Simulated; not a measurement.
Zinc-blende CuBr, treated with revPBE (PAW).

Settings: plane-wave cutoff 520 eV, 10×10×10 k mesh, Fermi–Dirac smearing 0.01 eV, no spin polarisation, scalar-relativistic PAW data made under PBE.

A third-order Birch–Murnaghan fit to the energies gives V0 = 24.487 Å³/atom, B0 = 35.8 GPa, B′ = 5.3.

```
V (Å³/atom)     P (GPa)
-----------  ----------
23.009       (withheld)
23.498       (withheld)
23.988            0.779
24.477            0.015
24.967           -0.660
25.456           -1.256
25.946           -1.782
```

Q: Estimate the withheld pressures from this fit; the answers are the runs' own values.

A: 
- 23.009, P (GPa): 2.627
- 23.498, P (GPa): 1.646

The formula P = (3/2) B0 (x^(7/3) − x^(5/3)) [1 + (3/4)(B′ − 4)(x^(2/3) − 1)] with x = V0/V meets the computed pressures within 0.01 GPa when these rounded values are put in.

Measured, for comparison: bulk modulus 36.6 GPa (temperature not stated, not corrected to a static lattice; as tabulated in Gopakumar et al. (2017), arXiv:1612.07068); equilibrium volume per atom 22.86 Å³/atom (low temperature, extrapolated to low temperature; as tabulated in arXiv:1206.3780). Computed (rounded) less measured: bulk modulus -2 %, equilibrium volume per atom +7.1 %.

The computed numbers hold no vibrational or temperature effects.

The program is an electronic-structure code.
